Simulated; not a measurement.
# AlHO (singlet): wB97M-V, B2PLYP, RKS PBE0 over a scan of the distance O2–H3, 6-31G, part 2 of 3

Gaussian basis; 6-31G, all electrons in the functionals, frozen cores in the correlation of double hybrids and RPA.

**11. wB97M-V, 2.595 Å**

Input file in.yaml:

```yaml
crystal:
  periodic: [false, false, false]
  atoms:
    - {symbol: Al, position_ang: [0.000000, 0.000000, -1.981313]}
    - {symbol: O, position_ang: [0.000000, 0.000000, -0.306843]}
    - {symbol: H, position_ang: [0.000000, 0.000000, 2.288157]}
basis:
  gaussian: {orbitals: 6-31G}
magnetization: {spin_polarized: true, initial_magnetization: 0}
hamiltonian: {xc: {name: wB97M-V}}
output: {forces: true, orbitals: {seedname: orbitals}}
```

Command:

```
$ dft run in.yaml --threads 1 --pin off --events-out ev --progress --plain --max-ram 2393MiB
```

The log of the run:

```text
Functional definition: wB97M-V
  name "wB97M-V"
  cite "Mardirossian & Head-Gordon, J. Chem. Phys. 144, 214110 (2016) doi:10.1063/1.4952647"
  cite "Becke, J. Chem. Phys. 107, 8554 (1997) doi:10.1063/1.475007"
  cite "Vydrov & Van Voorhis, J. Chem. Phys. 133, 244103 (2010) doi:10.1063/1.3521275"
  # Of w^i u^j: cxij and so on, Table III.
  parameter omega = 0.3/bohr
  parameter cx = 0.15
  parameter cx01 = 1.007
  parameter cx10 = 0.259
  parameter css00 = 0.443
  parameter css04 = -1.437
  parameter css10 = -4.535
  parameter css20 = -3.390
  parameter css43 = 4.278
  parameter cos00 = 1.000
  parameter cos10 = 1.358
  parameter cos20 = 2.924
  parameter cos21 = -8.812
  parameter cos60 = -1.390
  parameter cos61 = 9.142
  parameter b = 6.0
  parameter c = 0.01
  gx(w, u) = 1 - cx + cx01*u + cx10*w
  gss(w, u) = css00 + css04*u^4 + css10*w + css20*w^2 + css43*w^4*u^3
  gos(w, u) = cos00 + cos10*w + (cos20 + cos21*u)*w^2 + (cos60 + cos61*u)*w^6
  exchange = spin_sum(e_x_unif_sr(omega)*gx(b97_w, b97_u_x)) + cx*exact_x_sr(omega) + exact_x_lr(omega)
  correlation = spin_sum(e_c_pw_mod_same_spin*gss(b97_w, b97_u_same))
      + integral(e_c_pw_mod_opposite_spin*gos(b97_w_opposite, b97_u_opposite)) + vv10(b, c)
247 factors; integrals over basis functions are off by at most 3.0e-4 eV
120 factors; integrals over basis functions are off by at most 2.6e-5 eV
mean field evaluation 1: about -8639.0216 eV, gradient 4.8e1 eV
mean field evaluation 2: about -8542.9839 eV, gradient 1.2e2 eV
mean field evaluation 4: about -8650.5915 eV, gradient 8.5e0 eV
mean field evaluation 8: about -8651.9924 eV, gradient 9.5e-1 eV
mean field evaluation 16: about -8652.0080 eV, gradient 3.1e-4 eV
mean field evaluation 32: about -8653.6254 eV, gradient 5.8e-6 eV
mean field evaluation 64: about -8653.6254 eV, gradient 1.8e-4 eV
mean field -8653.62542919 eV, -318.0148688847 hartree, gradient 5.8e-6 eV, S^2 0.968176; 4 other end points of the search recorded, 0 dependent functions left out
the calculation of the forces begins
reference -8653.62546613 eV, -318.0148702424 hartree; 11, 11 occupied and 13, 13 virtual orbitals, 247 factors
Total energy: -8653.62546613 eV, -318.0148702424 hartree
Atom 0 at     0.000000     0.000000    -1.981313 Å, force     0.000000     0.000000    -0.774472 eV/Å
Atom 1 at     0.000000     0.000000    -0.306843 Å, force    -0.000000    -0.000000     0.941643 eV/Å
Atom 2 at     0.000000     0.000000     2.288157 Å, force    -0.000000    -0.000000    -0.167170 eV/Å
Dipole moment:     0.000000    -0.000000    -0.718654 e Å
```

It took 11 s on 1 thread of Arm Neoverse V2, shared host.

From the report: ⟨S²⟩ of the determinant 0.968 (pure singlet: 0.00). The determinant is far from a pure spin state, so its energy mixes those of several spin states (harmless only where they are near-degenerate, as at dissociation).

From 0.950 Å: +5.348 eV.

**12. wB97M-V, 3.294 Å**

Input file in.yaml:

```yaml
crystal:
  periodic: [false, false, false]
  atoms:
    - {symbol: Al, position_ang: [0.000000, 0.000000, 2.214313]}
    - {symbol: O, position_ang: [0.000000, 0.000000, 0.539843]}
    - {symbol: H, position_ang: [0.000000, 0.000000, -2.754157]}
basis:
  gaussian: {orbitals: 6-31G}
magnetization: {spin_polarized: true, initial_magnetization: 0}
hamiltonian: {xc: {name: wB97M-V}}
output: {orbitals: {seedname: orbitals}}
```

Launched as before.

The log of the run, shortened:

```text
Functional definition: wB97M-V
  name "wB97M-V"
  cite "Mardirossian & Head-Gordon, J. Chem. Phys. 144, 214110 (2016) doi:10.1063/1.4952647"
  cite "Becke, J. Chem. Phys. 107, 8554 (1997) doi:10.1063/1.475007"
  cite "Vydrov & Van Voorhis, J. Chem. Phys. 133, 244103 (2010) doi:10.1063/1.3521275"
  # Of w^i u^j: cxij and so on, Table III.
[...]
  gx(w, u) = 1 - cx + cx01*u + cx10*w
[...]
247 factors; integrals over basis functions are off by at most 1.8e-4 eV
121 factors; integrals over basis functions are off by at most 3.1e-5 eV
[...]
mean field -8653.58633582 eV, -318.0134322298 hartree, gradient 4.7e-6 eV, S^2 1.007324; 3 other end points of the search recorded, 0 dependent functions left out
reference -8653.58637509 eV, -318.0134336731 hartree; 11, 11 occupied and 13, 13 virtual orbitals, 247 factors
Total energy: -8653.58637509 eV, -318.0134336731 hartree
```

Run time: 8.5 s. Hardware: 1 thread of Arm Neoverse V2, shared host.

From the report: ⟨S²⟩ of the determinant 1.007 (pure singlet: 0.00). The determinant is far from a pure spin state, so its energy mixes those of several spin states (harmless only where they are near-degenerate, as at dissociation).

From 0.950 Å: +5.387 eV.

**13. B2PLYP, 0.772 Å**

Input file in.yaml:

```yaml
crystal:
  periodic: [false, false, false]
  atoms:
    - {symbol: Al, position_ang: [0.000000, 0.000000, 1.373647]}
    - {symbol: O, position_ang: [0.000000, 0.000000, -0.300823]}
    - {symbol: H, position_ang: [0.000000, 0.000000, -1.072823]}
basis:
  gaussian: {orbitals: 6-31G}
hamiltonian: {xc: {name: B2PLYP}}
correlation: {electrons: outside_noble_gas}
```

Launched as before.

The log of the run, shortened:

```text
Functional definition: B2PLYP
  name "B2PLYP"
  cite "Grimme, J. Chem. Phys. 124, 034108 (2006) doi:10.1063/1.2148954"
  cite "Becke, Phys. Rev. A 38, 3098 (1988) doi:10.1103/PhysRevA.38.3098"
  cite "Lee, Yang & Parr, Phys. Rev. B 37, 785 (1988) doi:10.1103/PhysRevB.37.785"
[...]
245 factors; integrals over basis functions are off by at most 4.8e-4 eV
[...]
mean field -8651.41659312 eV, -317.9336956563 hartree, gradient 9.1e-6 eV, S^2 0.000000; 0 other end points of the search recorded, 0 dependent functions left out
6 core orbitals not correlated: weight in the atoms' cores, before any rotation towards them, 1.000 or more for the frozen orbitals, at most 0.000 for the correlated occupied ones
reference -8651.41669798 eV, -317.9336995098 hartree; 5, 5 occupied and 13, 13 virtual orbitals, 245 factors
second order -4.99618032 eV of doubles, -0.00000000 eV of singles
Total energy: -8652.76566666 eV, -317.9832731946 hartree
```

Wall time 0.45 s (1 thread of Arm Neoverse V2, shared host).

**14. B2PLYP, 0.846 Å**

Input file in.yaml:

```yaml
crystal:
  periodic: [false, false, false]
  atoms:
    - {symbol: Al, position_ang: [0.000000, 0.000000, 1.398313]}
    - {symbol: O, position_ang: [0.000000, 0.000000, -0.276157]}
    - {symbol: H, position_ang: [0.000000, 0.000000, -1.122157]}
basis:
  gaussian: {orbitals: 6-31G}
hamiltonian: {xc: {name: B2PLYP}}
correlation: {electrons: outside_noble_gas}
```

Launched as before.

The log of the run, shortened:

```text
Functional definition: B2PLYP
  name "B2PLYP"
  cite "Grimme, J. Chem. Phys. 124, 034108 (2006) doi:10.1063/1.2148954"
  cite "Becke, Phys. Rev. A 38, 3098 (1988) doi:10.1103/PhysRevA.38.3098"
  cite "Lee, Yang & Parr, Phys. Rev. B 37, 785 (1988) doi:10.1103/PhysRevB.37.785"
[...]
246 factors; integrals over basis functions are off by at most 4.1e-4 eV
[...]
mean field -8652.42771078 eV, -317.9708535452 hartree, gradient 8.2e-6 eV, S^2 0.000000; 0 other end points of the search recorded, 0 dependent functions left out
6 core orbitals not correlated: weight in the atoms' cores, before any rotation towards them, 1.000 or more for the frozen orbitals, at most 0.000 for the correlated occupied ones
reference -8652.42781573 eV, -317.9708574019 hartree; 5, 5 occupied and 13, 13 virtual orbitals, 246 factors
second order -5.14129105 eV of doubles, -0.00000000 eV of singles
Total energy: -8653.81596431 eV, -318.0218709214 hartree
```

Wall time 0.45 s (1 thread of Arm Neoverse V2, shared host).

**15. B2PLYP, 0.950 Å**

Input file in.yaml:

```yaml
crystal:
  periodic: [false, false, false]
  atoms:
    - {symbol: Al, position_ang: [0.000000, 0.000000, 1.432992]}
    - {symbol: O, position_ang: [0.000000, 0.000000, -0.241478]}
    - {symbol: H, position_ang: [0.000000, 0.000000, -1.191514]}
basis:
  gaussian: {orbitals: 6-31G}
hamiltonian: {xc: {name: B2PLYP}}
correlation: {electrons: outside_noble_gas}
```

The command is unchanged.

The log of the run, shortened:

```text
Functional definition: B2PLYP
  name "B2PLYP"
  cite "Grimme, J. Chem. Phys. 124, 034108 (2006) doi:10.1063/1.2148954"
  cite "Becke, Phys. Rev. A 38, 3098 (1988) doi:10.1103/PhysRevA.38.3098"
  cite "Lee, Yang & Parr, Phys. Rev. B 37, 785 (1988) doi:10.1103/PhysRevB.37.785"
[...]
246 factors; integrals over basis functions are off by at most 3.0e-4 eV
[...]
mean field -8652.80829892 eV, -317.9848399012 hartree, gradient 7.0e-6 eV, S^2 0.000000; 0 other end points of the search recorded, 0 dependent functions left out
6 core orbitals not correlated: weight in the atoms' cores, before any rotation towards them, 1.000 or more for the frozen orbitals, at most 0.000 for the correlated occupied ones
reference -8652.80840451 eV, -317.9848437815 hartree; 5, 5 occupied and 13, 13 virtual orbitals, 246 factors
second order -5.35299937 eV of doubles, -0.00000000 eV of singles
Total energy: -8654.25371434 eV, -318.0379579381 hartree
```

It took 0.45 s on 1 thread of Arm Neoverse V2, shared host.

**16. B2PLYP, 1.059 Å**

Input file in.yaml:

```yaml
crystal:
  periodic: [false, false, false]
  atoms:
    - {symbol: Al, position_ang: [0.000000, 0.000000, 1.469313]}
    - {symbol: O, position_ang: [0.000000, 0.000000, -0.205157]}
    - {symbol: H, position_ang: [0.000000, 0.000000, -1.264157]}
basis:
  gaussian: {orbitals: 6-31G}
hamiltonian: {xc: {name: B2PLYP}}
correlation: {electrons: outside_noble_gas}
```

Same command.

The log of the run, shortened:

```text
Functional definition: B2PLYP
  name "B2PLYP"
  cite "Grimme, J. Chem. Phys. 124, 034108 (2006) doi:10.1063/1.2148954"
  cite "Becke, Phys. Rev. A 38, 3098 (1988) doi:10.1103/PhysRevA.38.3098"
  cite "Lee, Yang & Parr, Phys. Rev. B 37, 785 (1988) doi:10.1103/PhysRevB.37.785"
[...]
246 factors; integrals over basis functions are off by at most 2.2e-4 eV
[...]
mean field -8652.52310989 eV, -317.9743593977 hartree, gradient 6.2e-6 eV, S^2 0.000000; 0 other end points of the search recorded, 0 dependent functions left out
6 core orbitals not correlated: weight in the atoms' cores, before any rotation towards them, 1.000 or more for the frozen orbitals, at most 0.000 for the correlated occupied ones
reference -8652.52321844 eV, -317.9743633869 hartree; 5, 5 occupied and 13, 13 virtual orbitals, 246 factors
second order -5.58500311 eV of doubles, -0.00000000 eV of singles
Total energy: -8654.03116928 eV, -318.0297795581 hartree
```

Wall time 0.45 s (1 thread of Arm Neoverse V2, shared host).

From 0.950 Å: +0.223 eV.

**17. B2PLYP, 1.177 Å**

Input file in.yaml:

```yaml
crystal:
  periodic: [false, false, false]
  atoms:
    - {symbol: Al, position_ang: [0.000000, 0.000000, 1.508647]}
    - {symbol: O, position_ang: [0.000000, 0.000000, -0.165823]}
    - {symbol: H, position_ang: [0.000000, 0.000000, -1.342823]}
basis:
  gaussian: {orbitals: 6-31G}
hamiltonian: {xc: {name: B2PLYP}}
correlation: {electrons: outside_noble_gas}
```

The command is unchanged.

The log of the run, shortened:

```text
Functional definition: B2PLYP
  name "B2PLYP"
  cite "Grimme, J. Chem. Phys. 124, 034108 (2006) doi:10.1063/1.2148954"
  cite "Becke, Phys. Rev. A 38, 3098 (1988) doi:10.1103/PhysRevA.38.3098"
  cite "Lee, Yang & Parr, Phys. Rev. B 37, 785 (1988) doi:10.1103/PhysRevB.37.785"
[...]
246 factors; integrals over basis functions are off by at most 1.9e-4 eV
[...]
mean field -8651.86221770 eV, -317.9500720575 hartree, gradient 6.4e-6 eV, S^2 0.000000; 0 other end points of the search recorded, 0 dependent functions left out
6 core orbitals not correlated: weight in the atoms' cores, before any rotation towards them, 1.000 or more for the frozen orbitals, at most 0.000 for the correlated occupied ones
reference -8651.86232664 eV, -317.9500760611 hartree; 5, 5 occupied and 13, 13 virtual orbitals, 246 factors
second order -5.85112147 eV of doubles, -0.00000000 eV of singles
Total energy: -8653.44212944 eV, -318.0081327431 hartree
```

Wall time 0.42 s (1 thread of Arm Neoverse V2, shared host).

From 0.950 Å: +0.812 eV.

**18. B2PLYP, 1.302 Å**

Input file in.yaml:

```yaml
crystal:
  periodic: [false, false, false]
  atoms:
    - {symbol: Al, position_ang: [0.000000, 0.000000, 1.550313]}
    - {symbol: O, position_ang: [0.000000, 0.000000, -0.124157]}
    - {symbol: H, position_ang: [0.000000, 0.000000, -1.426157]}
basis:
  gaussian: {orbitals: 6-31G}
hamiltonian: {xc: {name: B2PLYP}}
correlation: {electrons: outside_noble_gas}
```

The command is unchanged.

The log of the run, shortened:

```text
Functional definition: B2PLYP
  name "B2PLYP"
  cite "Grimme, J. Chem. Phys. 124, 034108 (2006) doi:10.1063/1.2148954"
  cite "Becke, Phys. Rev. A 38, 3098 (1988) doi:10.1103/PhysRevA.38.3098"
  cite "Lee, Yang & Parr, Phys. Rev. B 37, 785 (1988) doi:10.1103/PhysRevB.37.785"
[...]
246 factors; integrals over basis functions are off by at most 2.3e-4 eV
[...]
mean field -8651.02216536 eV, -317.9192007036 hartree, gradient 1.3e-6 eV, S^2 0.000000; 0 other end points of the search recorded, 0 dependent functions left out
6 core orbitals not correlated: weight in the atoms' cores, before any rotation towards them, 1.000 or more for the frozen orbitals, at most 0.000 for the correlated occupied ones
reference -8651.02227280 eV, -317.9192046520 hartree; 5, 5 occupied and 13, 13 virtual orbitals, 246 factors
second order -6.15505956 eV of doubles, -0.00000000 eV of singles
Total energy: -8652.68413889 eV, -317.9802771041 hartree
```

Wall time 0.45 s (1 thread of Arm Neoverse V2, shared host).

From 0.950 Å: +1.570 eV.

**19. B2PLYP, 1.554 Å**

Input file in.yaml:

```yaml
crystal:
  periodic: [false, false, false]
  atoms:
    - {symbol: Al, position_ang: [0.000000, 0.000000, 1.634313]}
    - {symbol: O, position_ang: [0.000000, 0.000000, -0.040157]}
    - {symbol: H, position_ang: [0.000000, 0.000000, -1.594157]}
basis:
  gaussian: {orbitals: 6-31G}
magnetization: {spin_polarized: true, initial_magnetization: 0}
hamiltonian: {xc: {name: B2PLYP}}
correlation: {electrons: outside_noble_gas}
```

The command is unchanged.

The log of the run, shortened:

```text
Functional definition: B2PLYP
  name "B2PLYP"
  cite "Grimme, J. Chem. Phys. 124, 034108 (2006) doi:10.1063/1.2148954"
  cite "Becke, Phys. Rev. A 38, 3098 (1988) doi:10.1103/PhysRevA.38.3098"
  cite "Lee, Yang & Parr, Phys. Rev. B 37, 785 (1988) doi:10.1103/PhysRevB.37.785"
[...]
246 factors; integrals over basis functions are off by at most 2.6e-4 eV
[...]
mean field -8649.36591673 eV, -317.8583346891 hartree, gradient 3.2e-6 eV, S^2 0.047545; 5 other end points of the search recorded, 0 dependent functions left out
6 core orbitals not correlated: weight in the atoms' cores, before any rotation towards them, 1.000 or more for the frozen orbitals, at most 0.000 for the correlated occupied ones
reference -8649.36602963 eV, -317.8583388382 hartree; 5, 5 occupied and 13, 13 virtual orbitals, 246 factors
second order -6.72077805 eV of doubles, -0.00000000 eV of singles
Total energy: -8651.18063971 eV, -317.9250245283 hartree
```

Run time: 1.9 s. Hardware: 1 thread of Arm Neoverse V2, shared host.

From the report: ⟨S²⟩ of the determinant 0.048 (pure singlet: 0.00).

From 0.950 Å: +3.073 eV.

**20. B2PLYP, 1.726 Å**

Input file in.yaml:

```yaml
crystal:
  periodic: [false, false, false]
  atoms:
    - {symbol: Al, position_ang: [0.000000, 0.000000, -1.691647]}
    - {symbol: O, position_ang: [0.000000, 0.000000, -0.017177]}
    - {symbol: H, position_ang: [0.000000, 0.000000, 1.708823]}
basis:
  gaussian: {orbitals: 6-31G}
magnetization: {spin_polarized: true, initial_magnetization: 0}
hamiltonian: {xc: {name: B2PLYP}}
correlation: {electrons: outside_noble_gas}
```

Launched as before.

The log of the run, shortened:

```text
Functional definition: B2PLYP
  name "B2PLYP"
  cite "Grimme, J. Chem. Phys. 124, 034108 (2006) doi:10.1063/1.2148954"
  cite "Becke, Phys. Rev. A 38, 3098 (1988) doi:10.1103/PhysRevA.38.3098"
  cite "Lee, Yang & Parr, Phys. Rev. B 37, 785 (1988) doi:10.1103/PhysRevB.37.785"
[...]
246 factors; integrals over basis functions are off by at most 2.2e-4 eV
[...]
mean field -8648.59932688 eV, -317.8301630316 hartree, gradient 6.1e-6 eV, S^2 0.429259; 6 other end points of the search recorded, 0 dependent functions left out
6 core orbitals not correlated: weight in the atoms' cores, before any rotation towards them, 1.000 or more for the frozen orbitals, at most 0.000 for the correlated occupied ones
reference -8648.59944678 eV, -317.8301674378 hartree; 5, 5 occupied and 13, 13 virtual orbitals, 246 factors
second order -6.16167309 eV of doubles, -0.00000000 eV of singles
Total energy: -8650.26309851 eV, -317.8913055114 hartree
```

Wall time 1.9 s (1 thread of Arm Neoverse V2, shared host).

From the report: ⟨S²⟩ of the determinant 0.429 (pure singlet: 0.00).

From 0.950 Å: +3.991 eV.

[end of part 2 of 3]
